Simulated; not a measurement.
# C₄H₈S: a spread of methods and bases, part 2 of 2

Gaussian basis; the settings change from run to run. The steps go on from the part before.

### Step 9. revPBE/aug-cc-pVTZ

This run has high accuracy.

File in.yaml:

```yaml
crystal:
  periodic: [false, false, false]
  atoms:
    - {symbol: C, position_ang: [-1.624290, -0.862136, -0.437786]}
    - {symbol: C, position_ang: [-0.212071, -0.985272, 0.123568]}
    - {symbol: C, position_ang: [0.405985, 0.341576, 0.417996]}
    - {symbol: C, position_ang: [1.515147, 0.790608, -0.158799]}
    - {symbol: S, position_ang: [2.323969, 2.319932, 0.089433]}
    - {symbol: H, position_ang: [-1.620776, -0.317823, -1.384800]}
    - {symbol: H, position_ang: [-2.275707, -0.320473, 0.253236]}
    - {symbol: H, position_ang: [-2.066856, -1.845930, -0.610575]}
    - {symbol: H, position_ang: [0.422733, -1.536071, -0.577157]}
    - {symbol: H, position_ang: [-0.246009, -1.580748, 1.044417]}
    - {symbol: H, position_ang: [-0.112100, 0.968514, 1.142531]}
    - {symbol: H, position_ang: [2.041052, 0.178909, -0.887379]}
    - {symbol: H, position_ang: [1.469320, 2.814015, 1.000116]}
basis:
  gaussian: {orbitals: aug-cc-pVTZ}
hamiltonian: {xc: {name: revPBE}}
accuracy: high
output: {forces: true}
```

Command:

```sh
$ dft run in.yaml --threads 4 --pin off --events-out ev --progress --plain --max-ram 10444MiB
```

The program printed, cut to the lines that bear on the results:

```text
Functional definition: revPBE
  name "revPBE"
  cite "Zhang & Yang, Phys. Rev. Lett. 80, 890 (1998) doi:10.1103/PhysRevLett.80.890"
  cite "Perdew, Burke & Ernzerhof, Phys. Rev. Lett. 77, 3865 (1996) doi:10.1103/PhysRevLett.77.3865"
[...]
6243 factors; integrals over basis functions are off by at most 3.4e-9 eV
[...]
mean field -15112.23068969 eV, -555.3642344082 hartree, gradient 5.0e-8 eV, S^2 0.000000; 0 other end points of the search recorded, 0 dependent functions left out
[...]
reference -15112.23069909 eV, -555.3642347536 hartree; 24, 24 occupied and 394, 394 virtual orbitals, 6243 factors
Total energy: -15112.23069909 eV, -555.3642347536 hartree
Atom 0 at    -1.624290    -0.862136    -0.437786 Å, force    -0.203301    -0.020126    -0.075917 eV/Å
Atom 1 at    -0.212071    -0.985272     0.123568 Å, force     0.086185    -0.121508     0.039950 eV/Å
[...]
Atom 3 at     1.515147     0.790608    -0.158799 Å, force     0.354296    -0.024564    -0.273303 eV/Å
Atom 4 at     2.323969     2.319932     0.089433 Å, force     0.537575     0.399563    -0.177610 eV/Å
Atom 5 at    -1.620776    -0.317823    -1.384800 Å, force    -0.024054     0.115600    -0.218351 eV/Å
Atom 6 at    -2.275707    -0.320473     0.253236 Å, force    -0.167273     0.114766     0.141717 eV/Å
Atom 7 at    -2.066856    -1.845930    -0.610575 Å, force    -0.120847    -0.224436    -0.047402 eV/Å
Atom 8 at     0.422733    -1.536071    -0.577157 Å, force     0.137138    -0.147428    -0.148474 eV/Å
Atom 9 at    -0.246009    -1.580748     1.044417 Å, force    -0.009112    -0.159845     0.214767 eV/Å
Atom 10 at    -0.112100     0.968514     1.142531 Å, force    -0.124261     0.132981     0.170328 eV/Å
Atom 11 at     2.041052     0.178909    -0.887379 Å, force     0.144507    -0.111676    -0.167036 eV/Å
Atom 12 at     1.469320     2.814015     1.000116 Å, force    -0.210470     0.154139     0.242614 eV/Å
Dipole moment:    -0.209393    -0.148735     0.069634 e Å
```

Wall time 39 s (4 threads of Intel Xeon Platinum 8559C, shared host); peak memory 6.2 GiB.

Largest force 0.693 eV/Å, dipole 1.28 D.

### Step 10. r2SCAN50/cc-pVDZ

Set apart from the defaults: atoms shaken by 0.03 Å, density fitting with cc-pVTZ-jkfit, a point charge of 0.50 e beside it, D3(BJ) dispersion, relativity set to scalar, high accuracy.

File in.yaml:

```yaml
crystal:
  periodic: [false, false, false]
  atoms:
    - {symbol: C, position_ang: [-1.558305, -0.869347, -0.468523]}
    - {symbol: C, position_ang: [-0.232241, -1.020996, 0.076954]}
    - {symbol: C, position_ang: [0.448173, 0.363164, 0.434275]}
    - {symbol: C, position_ang: [1.459001, 0.782960, -0.206841]}
    - {symbol: S, position_ang: [2.311165, 2.376198, 0.119626]}
    - {symbol: H, position_ang: [-1.656167, -0.312924, -1.385091]}
    - {symbol: H, position_ang: [-2.295548, -0.356692, 0.233413]}
    - {symbol: H, position_ang: [-2.046721, -1.882314, -0.635661]}
    - {symbol: H, position_ang: [0.431537, -1.523470, -0.584263]}
    - {symbol: H, position_ang: [-0.228200, -1.580381, 1.109786]}
    - {symbol: H, position_ang: [-0.115603, 0.915002, 1.224985]}
    - {symbol: H, position_ang: [2.086629, 0.173982, -0.872811]}
    - {symbol: H, position_ang: [1.468482, 2.810055, 0.992896]}
basis:
  gaussian: {orbitals: cc-pVDZ, fitting: {mean_field: cc-pVTZ-jkfit}, point_charges: [{charge: 0.50, position_ang: [4.854, -0.801, 0.003]}]}
hamiltonian: {xc: {name: r2SCAN50}, dispersion: d3bj, pseudopotentials: {relativity: scalar}}
accuracy: high
output: {forces: true}
```

The command is unchanged.

The program printed, cut to the lines that bear on the results:

```text
Warning: the engine holds no damping parameters fitted to this dispersion correction and functional, so the run takes those fitted to r2scan50 beside the three-body term, which d3bj leaves out (hamiltonian.dispersion, under Limitations)
Functional definition: r2SCAN50
  name "r2SCAN50"
  cite "Bursch, Neugebauer, Ehlert & Grimme, J. Chem. Phys. 156, 134105 (2022) doi:10.1063/5.0086040"
  cite "Furness, Kaplan, Ning, Perdew & Sun, J. Phys. Chem. Lett. 11, 8208 (2020) doi:10.1021/acs.jpclett.0c02405"
  cite "Furness, Kaplan, Ning, Perdew & Sun, J. Phys. Chem. Lett. 11, 9248 (2020) doi:10.1021/acs.jpclett.0c03077"
  parent r2scan
[...]
677 factors; integrals over basis functions are off by at most 4.0e-2 eV
[...]
mean field -15136.41879543 eV, -556.2531308989 hartree, gradient 5.2e-8 eV, S^2 0.000000; 0 other end points of the search recorded, 0 dependent functions left out
[...]
reference -15136.41879591 eV, -556.2531309164 hartree; 24, 24 occupied and 90, 90 virtual orbitals, 677 factors
[...]
Atom 2 at     0.448173     0.363164     0.434275 Å, force    -4.958341    -3.064575     1.482697 eV/Å
Atom 3 at     1.459001     0.782960    -0.206841 Å, force     4.534454     2.591405    -0.917166 eV/Å
Atom 4 at     2.311165     2.376198     0.119626 Å, force     0.612888    -1.641079    -1.526668 eV/Å
Atom 5 at    -1.656167    -0.312924    -1.385091 Å, force     0.436728     0.199302    -0.559297 eV/Å
Atom 6 at    -2.295548    -0.356692     0.233413 Å, force     1.127826    -0.541634    -0.618430 eV/Å
Atom 7 at    -2.046721    -1.882314    -0.635661 Å, force     0.663567     1.155421     0.034229 eV/Å
Atom 8 at     0.431537    -1.523470    -0.584263 Å, force     0.600996    -0.715113    -0.640506 eV/Å
Atom 9 at    -0.228200    -1.580381     1.109786 Å, force    -0.208670     0.696257    -2.134372 eV/Å
Atom 10 at    -0.115603     0.915002     1.224985 Å, force     0.741254    -0.151944    -0.862044 eV/Å
Atom 11 at     2.086629     0.173982    -0.872811 Å, force    -0.750934     0.249434    -0.089384 eV/Å
Atom 12 at     1.468482     2.810055     0.992896 Å, force    -1.104840     0.561010     1.166521 eV/Å
Dipole moment:    -0.448373    -0.173716     0.128739 e Å
```

Wall time 3 s (4 threads of Intel Xeon Platinum 8559C, shared host).

Largest force 6.015 eV/Å, dipole 2.39 D.

### Step 11. All runs side by side

| level | charge | multiplicity | geometry | functions | energy (eV) | time |
| --- | --- | --- | --- | --- | --- | --- |
| r2SCAN/6-31G | 0 | 1 | scaled, point charge | 65 | -15104.782 | 10 s |
| r2SCANh/aug-cc-pVDZ | 0 | 3 | relaxed | 191 | -15106.648 | 4.8 s |
| r2SCAN50/def2-TZVP | 0 | 3 | relaxed, point charge | 209 | -15107.707 | 22 s |
| LC-wPBE/6-31G | 1 | 2 | shaken | 65 | -15089.356 | 1.1 s |
| BLYP/cc-pVDZ | 1 | 2 | shaken | 114 | -15123.591 | 3.4 s |
| B2PLYP/def2-TZVPP | -1 | 2 | relaxed | 278 | -15105.739 | 74 s |
| RPA/x2c-TZVPPall | 0 | 1 | relaxed | 278 | -15134.802 | 25 s |
| revPBE/aug-cc-pVTZ | 0 | 1 | relaxed | 418 | -15112.231 | 39 s |
| r2SCAN50/cc-pVDZ | 0 | 1 | shaken, point charge | 114 | -15136.518 | 3 s |

### Step 12. Results

The summary covers parts 1 to 2.

| quantity | value |
| --- | --- |
| runs | 9 |
| quickest | LC-wPBE/6-31G, 1.1 s |
| slowest | B2PLYP/def2-TZVPP, 74 s |
| spread of total energies, same state and geometry | 22.6 eV |

What this shows: B2PLYP/def2-TZVPP took 64 times as long as LC-wPBE/6-31G. The jobs differ in tasks and options as well as level. The totals spread over 23 eV; they can't be compared across methods or bases. Some of these runs are scalar-relativistic and others not, which shifts the totals of all-electron atoms past neon by several eV an atom and more; core potentials, where a basis has them, take the core out of the total altogether. At the PBE0-D4/def2-TZVP geometry and in the same state, the sound runs without point charges leave forces up to 0.69 eV/Å (revPBE/aug-cc-pVTZ).
